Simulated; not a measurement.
According to PBE in a plane-wave PAW code, SnO2 in the rutile structure (P4_2/mnm) relaxes to a = 4.828 Å, c = 3.238 Å. Sn has 6 nearest neighbours from 2.09 Å (octahedral); O has 3 nearest neighbours from 2.09 Å (trigonal planar). Against the elements it lies at -1.60 eV/atom, with no fitted shifts.

It is gapped at this level: 0.68 eV (direct). The valence maximum lies at Γ and the conduction minimum at Γ. Gap from PBE with spin–orbit coupling: 0.69 eV. Electrons at the band edge weigh 0.16, 0.17, 0.17 mₑ (principal values). The hole mass is 1.9 along z (mₑ).

The bulk modulus is 165 GPa.

Measured, for comparison: a (Å) 4.737 [room temperature; as given in Zenji Hiroi, Progress in Solid State Chemistry (2015), arXiv:1503.02262] against 4.828; c (Å) 3.186 [room temperature; as given in Zenji Hiroi, Progress in Solid State Chemistry (2015), arXiv:1503.02262] against 3.238. The calculation is for a static lattice.

The PBE relaxation kept the symmetry of its start. The references are the lowest solids computed at this level, not always the standard phases (solids in place of the gases). Spin–orbit coupling is left out wherever it is not named.

Potentials: the earlier of the program's two PAW sets.
